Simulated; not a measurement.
# AlH (triplet): one geometry, many settings at distance Al1–H2 = 5.575 Å, part 2 of 2

Gaussian basis; the settings change from run to run. The steps go on from the part before.

## (9) CCSD/x2c-TZVPPall

The input, in.yaml:

```yaml
crystal:
  periodic: [false, false, false]
  atoms:
    - {symbol: Al, position_ang: [0.000000, 0.000000, 0.000000]}
    - {symbol: H, position_ang: [0.000000, 0.000000, 5.575000]}
basis:
  gaussian: {orbitals: x2c-TZVPPall}
magnetization: {spin_polarized: false, initial_magnetization: 2}
hamiltonian: {xc: {name: r2SCAN}}
correlation: {method: ccsd, electrons: all}
output: {forces: true}
```

Command:

```sh
> dft run in.yaml --threads 1 --pin off --events-out ev --progress --plain --max-ram 2393MiB
```

The log of the run:

```text
Functional definition: r2SCAN
  name "r2SCAN"
  cite "Furness, Kaplan, Ning, Perdew & Sun, J. Phys. Chem. Lett. 11, 8208 (2020) doi:10.1021/acs.jpclett.0c02405"
  cite "Furness, Kaplan, Ning, Perdew & Sun, J. Phys. Chem. Lett. 11, 9248 (2020) doi:10.1021/acs.jpclett.0c03077"
  parent r2scan
  parameter k0 = 0.174
  parameter k1 = 0.065
  parameter a1 = 4.9479
  exchange = r2scan_x(k0 = k0, k1 = k1, a1 = a1)
  correlation = r2scan_c
310 factors; integrals over basis functions are off by at most 1.8e-4 eV
mean field evaluation 1: about -6619.5888 eV, gradient 2.5e0 eV
mean field evaluation 2: about -6619.5880 eV, gradient 2.5e0 eV
mean field evaluation 4: about -6619.6374 eV, gradient 1.9e0 eV
mean field evaluation 8: about -6619.6486 eV, gradient 1.1e-2 eV
mean field evaluation 16: about -6619.6466 eV, gradient 5.6e-2 eV
mean field evaluation 32: about -6619.6475 eV, gradient 5.2e-6 eV
mean field evaluation 64: about -6619.6476 eV, gradient 4.6e-3 eV
mean field -6619.64751701 eV, -243.2675592919 hartree, gradient 2.6e-10 eV, S^2 2.000000; 7 other end points of the search recorded, 0 dependent functions left out
mean field evaluation 96: about -6607.1982 eV, gradient 1.4e-4 eV
mean field evaluation 128: about -6606.9319 eV, gradient 2.1e0 eV
mean field evaluation 160: about -6607.1982 eV, gradient 5.1e-3 eV
reference -6606.98992269 eV, -242.8024012801 hartree; 8, 6 occupied and 48, 50 virtual orbitals, 310 factors
second order -5.33000309 eV of doubles, -0.14820543 eV of singles
cycle   1  -5.64594370 eV  change   -1.7e-1 eV  update   5.3e-2
cycle   2  -5.78598909 eV  change   -1.4e-1 eV  update   2.2e-2
cycle   3  -5.78382065 eV  change    2.2e-3 eV  update   5.4e-3
cycle   4  -5.78727792 eV  change   -3.5e-3 eV  update   1.7e-3
cycle   5  -5.78731152 eV  change   -3.4e-5 eV  update   3.3e-4
cycle   6  -5.78726271 eV  change    4.9e-5 eV  update   5.6e-5
cycle   7  -5.78728510 eV  change   -2.2e-5 eV  update   1.5e-5
cycle   8  -5.78728475 eV  change    3.5e-7 eV  update   4.7e-6
cycle   9  -5.78728346 eV  change    1.3e-6 eV  update   1.7e-6
cycle  10  -5.78728374 eV  change   -2.7e-7 eV  update   5.0e-7
cycle  11  -5.78728379 eV  change   -4.8e-8 eV  update   2.0e-7
cycle  12  -5.78728387 eV  change   -8.4e-8 eV  update   1.2e-7
cycle  13  -5.78728382 eV  change    4.9e-8 eV  update   8.7e-8
cycle  14  -5.78728382 eV  change    3.9e-9 eV  update   5.5e-8
cycle  15  -5.78728377 eV  change    4.6e-8 eV  update   3.3e-8
cycle  16  -5.78728380 eV  change   -2.9e-8 eV  update   2.6e-8
cycle  17  -5.78728379 eV  change    7.9e-9 eV  update   1.9e-8
cycle  18  -5.78728380 eV  change   -7.5e-9 eV  update   1.7e-8
cycle  19  -5.78728380 eV  change   -2.7e-9 eV  update   1.1e-8
cycle  20  -5.78728380 eV  change   -2.0e-9 eV  update   1.1e-8
cycle  21  -5.78728380 eV  change    4.1e-9 eV  update   9.2e-9
cycle  22  -5.78728381 eV  change   -7.8e-9 eV  update   7.5e-9
cycle  23  -5.78728380 eV  change    2.2e-9 eV  update   6.6e-9
cycle  24  -5.78728380 eV  change  -8.4e-10 eV  update   5.7e-9
cycle  25  -5.78728380 eV  change    2.2e-9 eV  update   4.3e-9
cycle  26  -5.78728380 eV  change   5.9e-10 eV  update   4.1e-9
cycle   1  -5.78728370 eV  update   3.3e-8
cycle   2  -5.78728371 eV  change   -5.1e-9 eV  update   1.3e-8
cycle   3  -5.78728371 eV  change   2.3e-10 eV  update   3.5e-9
cycle   4  -5.78728371 eV  change  -4.2e-10 eV  update   1.4e-9
the calculation of the forces begins
Total energy: -6612.77720640 eV, -243.0150800337 hartree
Relativity: scalar
Atom 0 at     0.000000     0.000000     0.000000 Å, force    -0.000000    -0.000000     0.000821 eV/Å
Atom 1 at     0.000000     0.000000     5.575000 Å, force    -0.000000    -0.000000    -0.000821 eV/Å
Dipole moment:     0.000000     0.000000     0.000936 e Å
```

Wall time 24 s (1 thread of Arm Neoverse V1, shared host); peak memory 0.26 GiB.

From the report: correlation -5.7873 eV; T1 0.012; largest double amplitude 0.09. The orbitals are Kohn-Sham ones, so correlation energy and T1 don't compare with those on Hartree-Fock orbitals.

## (10) CCSDT(Q)/B on ROHF/cc-pVTZ

The input, in.yaml:

```yaml
crystal:
  periodic: [false, false, false]
  atoms:
    - {symbol: Al, position_ang: [0.000000, 0.000000, 0.000000]}
    - {symbol: H, position_ang: [0.000000, 0.000000, 5.575000]}
basis:
  gaussian: {orbitals: cc-pVTZ}
magnetization: {spin_polarized: false, initial_magnetization: 2}
correlation: {method: ccsdt_q_b, electrons: valence}
scf: {lower_state_search: off}
output: {forces: true}
```

Launched as before.

The log of the run:

```text
Functional definition: HF
  name "HF"
  cite "Fock, Z. Phys. 61, 126 (1930) doi:10.1007/BF01340294"
  parent pbe
  exchange = exact_x
  correlation = 0
these checks for a lower state are left out or cut short: starts, cluster_reference, orbital_swaps, neighbouring_geometries, increment
416 factors; integrals over basis functions are off by at most 2.5e-7 eV
mean field evaluation 1: about -6594.8937 eV, gradient 4.9e0 eV
mean field evaluation 2: about -6594.8938 eV, gradient 4.9e0 eV
mean field evaluation 4: about -6595.3580 eV, gradient 4.1e-1 eV
mean field evaluation 8: about -6595.3582 eV, gradient 5.0e-5 eV
mean field -6595.35822743 eV, -242.3749443637 hartree, gradient 1.6e-6 eV, S^2 2.000000; 0 other end points of the search recorded, 0 dependent functions left out
5 core orbitals not correlated: weight in the atoms' cores, before any rotation towards them, 1.000 or more for the frozen orbitals, at most 0.000 for the correlated occupied ones
reference -6595.35822743 eV, -242.3749443637 hartree; 3, 1 occupied and 40, 42 virtual orbitals, 416 factors
second order -1.03153131 eV of doubles, -0.05695510 eV of singles
cycle   1  -1.34476268 eV  change   -2.6e-1 eV  update   6.1e-2
cycle   2  -1.52695226 eV  change   -1.8e-1 eV  update   2.9e-2
cycle   3  -1.53628999 eV  change   -9.3e-3 eV  update   5.3e-3
cycle   4  -1.54016551 eV  change   -3.9e-3 eV  update   1.2e-3
cycle   5  -1.53878700 eV  change    1.4e-3 eV  update   3.3e-4
cycle   6  -1.53884439 eV  change   -5.7e-5 eV  update   9.1e-5
cycle   7  -1.53884439 eV  change   -3.7e-9 eV  update   2.0e-5
cycle   8  -1.53883163 eV  change    1.3e-5 eV  update   6.5e-6
cycle   9  -1.53883090 eV  change    7.3e-7 eV  update   2.3e-6
cycle  10  -1.53883357 eV  change   -2.7e-6 eV  update   1.1e-6
cycle  11  -1.53883328 eV  change    3.0e-7 eV  update   6.4e-7
cycle  12  -1.53883342 eV  change   -1.4e-7 eV  update   4.9e-7
cycle  13  -1.53883326 eV  change    1.6e-7 eV  update   3.3e-7
cycle  14  -1.53883317 eV  change    8.9e-8 eV  update   2.0e-7
cycle  15  -1.53883328 eV  change   -1.1e-7 eV  update   1.5e-7
cycle  16  -1.53883331 eV  change   -3.0e-8 eV  update   6.7e-8
cycle  17  -1.53883329 eV  change    1.9e-8 eV  update   3.8e-8
cycle  18  -1.53883328 eV  change    7.3e-9 eV  update   2.1e-8
cycle  19  -1.53883329 eV  change   -3.8e-9 eV  update   1.4e-8
cycle  20  -1.53883328 eV  change    6.3e-9 eV  update   1.1e-8
cycle  21  -1.53883328 eV  change   -4.0e-9 eV  update   1.3e-8
cycle   1  -1.53883328 eV  update   2.5e-8
cycle   2  -1.53883328 eV  change   -3.0e-9 eV  update   1.1e-8
cycle   3  -1.53883328 eV  change   9.2e-11 eV  update   7.2e-9
cycle   4  -1.53883328 eV  change   2.6e-10 eV  update   6.0e-9
cycle   5  -1.53883328 eV  change   1.4e-10 eV  update   4.1e-9
cycle   6  -1.53883328 eV  change   3.7e-11 eV  update   4.2e-9
cycle   7  -1.53883328 eV  change  -3.4e-11 eV  update   5.7e-9
cycle   8  -1.53883328 eV  change  -3.8e-11 eV  update   2.6e-9
cycle   9  -1.53883328 eV  change  -3.5e-12 eV  update   1.1e-9
cycle  10  -1.53883328 eV  change   6.6e-12 eV  update  4.1e-10
perturbative correction -0.00000160 eV, -0.0000000587 hartree
the calculation of the forces begins
mean field evaluation 16: about -6595.3582 eV, gradient 1.6e-6 eV
Total energy: -6596.89706230 eV, -242.4314955023 hartree
Atom 0 at     0.000000     0.000000     0.000000 Å, force    -0.000000    -0.000000     0.000849 eV/Å
Atom 1 at     0.000000     0.000000     5.575000 Å, force     0.000000    -0.000000    -0.000849 eV/Å
Dipole moment:    -0.000000     0.000000     0.000949 e Å
Checks for a lower state left out: starts, cluster_reference, orbital_swaps, neighbouring_geometries, increment
```

It took 44 s on 1 thread of Arm Neoverse V1, shared host; peak memory 0.55 GiB.

From the report: correlation -1.5388 eV; T1 0.025; largest double amplitude 0.10.

## (11) The runs in one table

 † marks a result that the program doubts.

```
                                            level         correlated  functions  energy (eV)    time
                            CCSD on UHF/6-31++G**                all         29   -6596.3161   2.2 s
                         MP2 on ROHF/x2c-TZVPPall  outside noble gas         56   -6608.1709   1.1 s
BCCD(T) on ROHF/6-31++G** (beside a point charge)  outside noble gas         29   -6596.1820  0.69 s
                             NEVPT2(2,4)/6-31G* †            valence         21   -6595.6301  0.63 s
          BCCD on ROHF/6-31++G** (relativity set)            valence         29   -6606.8345   0.9 s
               FCI/STO-3G (beside a point charge)                all         10   -6513.4586  0.18 s
                               BCCD on UHF/STO-3G            valence         10   -6513.0589  0.24 s
           CCSD/x2c-TZVPPall (on r2SCAN orbitals)                all         56   -6612.7772    24 s
                       CCSDT(Q)/B on ROHF/cc-pVTZ            valence         48   -6596.8971    44 s
```

## (12) Outcome

The summary covers parts 1 to 2.

```
quantity                                       value
    runs                                           9
quickest  FCI/STO-3G (beside a point charge), 0.18 s
 slowest            CCSDT(Q)/B on ROHF/cc-pVTZ, 44 s
```

**Reading.** Total energies in different bases, with other cores or another treatment of relativity can't be set against each other. CCSDT(Q)/B on ROHF/cc-pVTZ took 245 times as long as FCI/STO-3G (beside a point charge); the jobs differ in more than the method.
